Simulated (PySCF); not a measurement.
PySCF input (TPSSh/def2-TZVPD):

```python
from pyscf import gto, scf, dft

mol = gto.M(
    atom='''
    N     0.00263079    0.00150205    0.36900491
    C     0.00339631    1.38522928   -0.06543536
    C     1.19749666   -0.69632477   -0.06547556
    C    -1.20217131   -0.68963439   -0.04839455
    H    -0.00415039    1.48850833   -1.16610490
    H     0.89147566    1.89250279    0.31476132
    H    -0.87633860    1.89743154    0.32734475
    H     1.28282323   -0.75494226   -1.16614821
    H     1.19556909   -1.71431502    0.32727501
    H     2.08370014   -0.18578123    0.31472119
    H    -1.30348316   -0.74773152   -1.14773870
    H    -2.08001233   -0.17417261    0.34435879
    H    -1.20032911   -1.70763515    0.34432918
    ''',
    basis='def2-tzvpd',
    charge=0,
    spin=0,
    verbose=4,
)

mf = dft.RKS(mol, xc='tpssh').density_fit(auxbasis='def2-universal-jkfit')
mf.grids.level = 3
mf.conv_tol = 1e-9
mf.max_cycle = 100
mf.max_memory = 1500
mf.kernel()
if not mf.converged:
    mf = mf.newton()
    mf.kernel(mf.make_rdm1())
mf.analyze()
```

Output:

```
PySCF version 2.14.0

[INPUT] verbose = 4
[INPUT] num. atoms = 13
[INPUT] num. electrons = 34
[INPUT] charge = 0
[INPUT] spin (= nelec alpha-beta = 2S) = 0
[INPUT] symmetry False subgroup None
[INPUT] Mole.unit = angstrom
[INPUT] Symbol           X                Y                Z      unit          X                Y                Z       unit  Magmom
[INPUT]  1 N      0.002630790000   0.001502050000   0.369004910000 AA    0.004971472591   0.002838463125   0.697318218520 Bohr   0.0
[INPUT]  2 C      0.003396310000   1.385229280000  -0.065435360000 AA    0.006418095734   2.617703958928  -0.123654909262 Bohr   0.0
[INPUT]  3 C      1.197496660000  -0.696324770000  -0.065475560000 AA    2.262940722481  -1.315863109051  -0.123730876253 Bohr   0.0
[INPUT]  4 C     -1.202171310000  -0.689634390000  -0.048394550000 AA   -2.271774530710  -1.303220123181  -0.091452445422 Bohr   0.0
[INPUT]  5 H     -0.004150390000   1.488508330000  -1.166104900000 AA   -0.007843100410   2.812873077834  -2.203618893513 Bohr   0.0
[INPUT]  6 H      0.891475660000   1.892502790000   0.314761320000 AA    1.684644844116   3.576311963075   0.594812689407 Bohr   0.0
[INPUT]  7 H     -0.876338600000   1.897431540000   0.327344750000 AA   -1.656039946385   3.585625950712   0.618591925814 Bohr   0.0
[INPUT]  8 H      1.282823230000  -0.754942260000  -1.166148210000 AA    2.424184570930  -1.426634111260  -2.203700737552 Bohr   0.0
[INPUT]  9 H      1.195569090000  -1.714315020000   0.327275010000 AA    2.259298143095  -3.239585879028   0.618460136314 Bohr   0.0
[INPUT] 10 H      2.083700140000  -0.185781230000   0.314721190000 AA    3.937622590318  -0.351075643785   0.594736854697 Bohr   0.0
[INPUT] 11 H     -1.303483160000  -0.747731520000  -1.147738700000 AA   -2.463226180383  -1.413007787505  -2.168911805564 Bohr   0.0
[INPUT] 12 H     -2.080012330000  -0.174172610000   0.344358790000 AA   -3.930653639418  -0.329138531301   0.650743801687 Bohr   0.0
[INPUT] 13 H     -1.200329110000  -1.707635150000   0.344329180000 AA   -2.268293277243  -3.226962754181   0.650687846896 Bohr   0.0

nuclear repulsion = 138.722868958682
number of shells = 97
number of NR pGTOs = 307
number of NR cGTOs = 229
basis = def2-tzvpd
ecp = {}

******** <class 'pyscf.df.df_jk.DFRKS'> ********
method = DFRKS
initial guess = minao
damping factor = 0
level_shift factor = 0
DIIS = <class 'pyscf.scf.diis.CDIIS'>
diis_start_cycle = 1
diis_space = 8
diis_damp = 0
SCF conv_tol = 1e-09
SCF conv_tol_grad = None
SCF max_cycles = 100
direct_scf = False
XC library pyscf.dft.libxc version 7.1.2
    S. Lehtola, C. Steigemann, M. J. T. Oliveira, and M. A. L. Marques,  SoftwareX 7, 1–5 (2018)
XC functionals = tpssh
    V. N. Staroverov, G. E. Scuseria, J. Tao, and J. P. Perdew,  J. Chem. Phys. 119, 12129 (2003)
radial grids:
    Treutler-Ahlrichs [JCP 102, 346 (1995); DOI:10.1063/1.469408] (M4) radial grids

becke partition: Becke, JCP 88, 2547 (1988); DOI:10.1063/1.454033
pruning grids: <function nwchem_prune>
grids dens level: 3
symmetrized grids: False
atomic radii adjust function: <function treutler_atomic_radii_adjust>
small_rho_cutoff = 0
Set gradient conv threshold to 3.16228e-05
Initial guess from minao.
tot grids = 144528
[...]
cycle= 9 E= -174.550838304567  delta_E= -2.47e-11  |g|= 1.42e-06  |ddm|= 3.02e-05
  HOMO = -0.199316782030344  LUMO = 0.00581741929039907  gap/eV = 5.58199
Extra cycle  E= -174.550838304567  delta_E= -7.96e-13  |g|= 8.16e-07  |ddm|= 9.28e-06
converged SCF energy = -174.550838304567
**** SCF Summaries ****
Total Energy =                        -174.550838304567350
Nuclear Repulsion Energy =             138.722868958682199
One-electron Energy =                 -508.429474399878075
Two-electron Energy =                  195.155767136628498
Two-electron Coulomb Energy =          221.781534271764656
DFT Exchange-Correlation Energy =      -26.625767135136158
HOMO-LUMO gap [eV] =                     5.581985938043135
**** MO energy ****
MO #1   energy= -14.2385289921214  occ= 2
MO #2   energy= -10.1255123052556  occ= 2
MO #3   energy= -10.1255100100598  occ= 2
MO #4   energy= -10.125504023861   occ= 2
MO #5   energy= -0.898148902801623 occ= 2
MO #6   energy= -0.685127342921683 occ= 2
MO #7   energy= -0.685125341240014 occ= 2
MO #8   energy= -0.572634213515393 occ= 2
MO #9   energy= -0.449004318882402 occ= 2
MO #10  energy= -0.449002921966086 occ= 2
MO #11  energy= -0.447254979718912 occ= 2
MO #12  energy= -0.376233531198466 occ= 2
MO #13  energy= -0.376230347846851 occ= 2
MO #14  energy= -0.353514479450532 occ= 2
MO #15  energy= -0.34421771356063  occ= 2
MO #16  energy= -0.344217436623563 occ= 2
MO #17  energy= -0.199316782030344 occ= 2
MO #18  energy= 0.00581741929039907 occ= 0
MO #19  energy= 0.0352651242231191 occ= 0
MO #20  energy= 0.0352660904979989 occ= 0
MO #21  energy= 0.0613783521379467 occ= 0
MO #22  energy= 0.0691788960901139 occ= 0
MO #23  energy= 0.0738847556962227 occ= 0
MO #24  energy= 0.0738869749405413 occ= 0
MO #25  energy= 0.1050526183812    occ= 0
MO #26  energy= 0.105055197101526  occ= 0
MO #27  energy= 0.107072938821955  occ= 0
MO #28  energy= 0.129104956019397  occ= 0
MO #29  energy= 0.12910563126177   occ= 0
MO #30  energy= 0.133282586026451  occ= 0
MO #31  energy= 0.148506586865529  occ= 0
MO #32  energy= 0.148511764855236  occ= 0
MO #33  energy= 0.1752524519436    occ= 0
MO #34  energy= 0.189324165623749  occ= 0
MO #35  energy= 0.189329064370274  occ= 0
MO #36  energy= 0.220969296579133  occ= 0
MO #37  energy= 0.226965589152245  occ= 0
MO #38  energy= 0.228697186332051  occ= 0
MO #39  energy= 0.240297077255894  occ= 0
MO #40  energy= 0.240304532408901  occ= 0
MO #41  energy= 0.242250032903015  occ= 0
MO #42  energy= 0.242250479780737  occ= 0
MO #43  energy= 0.264440971406437  occ= 0
MO #44  energy= 0.271383870960246  occ= 0
MO #45  energy= 0.27138638422966   occ= 0
MO #46  energy= 0.277974576373156  occ= 0
MO #47  energy= 0.287588926732806  occ= 0
MO #48  energy= 0.287589421394334  occ= 0
MO #49  energy= 0.295586570363075  occ= 0
MO #50  energy= 0.295587537252464  occ= 0
MO #51  energy= 0.30791136176509   occ= 0
MO #52  energy= 0.307913342046531  occ= 0
MO #53  energy= 0.320140855573628  occ= 0
MO #54  energy= 0.3236215895541    occ= 0
MO #55  energy= 0.341081395063307  occ= 0
MO #56  energy= 0.341086391067436  occ= 0
MO #57  energy= 0.375807008555552  occ= 0
MO #58  energy= 0.382248084554615  occ= 0
MO #59  energy= 0.384118696115486  occ= 0
MO #60  energy= 0.38412257781319   occ= 0
MO #61  energy= 0.384695892022865  occ= 0
MO #62  energy= 0.391383545825699  occ= 0
MO #63  energy= 0.391396474045891  occ= 0
MO #64  energy= 0.421497507780941  occ= 0
MO #65  energy= 0.421505036292369  occ= 0
MO #66  energy= 0.42874333264343   occ= 0
MO #67  energy= 0.457416596437165  occ= 0
MO #68  energy= 0.457426562951317  occ= 0
MO #69  energy= 0.476170939701938  occ= 0
MO #70  energy= 0.476183409920133  occ= 0
MO #71  energy= 0.480075854955459  occ= 0
MO #72  energy= 0.481535968398634  occ= 0
MO #73  energy= 0.481538712371652  occ= 0
MO #74  energy= 0.48816586512693   occ= 0
MO #75  energy= 0.498318196307341  occ= 0
MO #76  energy= 0.503739636299721  occ= 0
MO #77  energy= 0.503740767370631  occ= 0
MO #78  energy= 0.548626286675855  occ= 0
MO #79  energy= 0.551409016715908  occ= 0
MO #80  energy= 0.560569729073073  occ= 0
MO #81  energy= 0.580888530048646  occ= 0
MO #82  energy= 0.580908675047305  occ= 0
MO #83  energy= 0.642412909437658  occ= 0
MO #84  energy= 0.642414917355445  occ= 0
MO #85  energy= 0.671400045015564  occ= 0
MO #86  energy= 0.671411305575765  occ= 0
MO #87  energy= 0.67169553517193   occ= 0
MO #88  energy= 0.697019704508746  occ= 0
MO #89  energy= 0.699042980049977  occ= 0
MO #90  energy= 0.699048902839806  occ= 0
MO #91  energy= 0.715612766654433  occ= 0
MO #92  energy= 0.715852842125181  occ= 0
MO #93  energy= 0.737378437052533  occ= 0
MO #94  energy= 0.737385419096257  occ= 0
MO #95  energy= 0.76939276889443   occ= 0
MO #96  energy= 0.769395237770554  occ= 0
MO #97  energy= 0.789352294954646  occ= 0
MO #98  energy= 0.789362982859174  occ= 0
MO #99  energy= 0.833166597760863  occ= 0
MO #100 energy= 0.864346059139482  occ= 0
MO #101 energy= 0.864436546239622  occ= 0
MO #102 energy= 0.864439298220062  occ= 0
MO #103 energy= 0.934884256184743  occ= 0
MO #104 energy= 0.934890738217138  occ= 0
MO #105 energy= 0.951750561002108  occ= 0
MO #106 energy= 1.00898207869784   occ= 0
MO #107 energy= 1.00899561903077   occ= 0
[...]
```
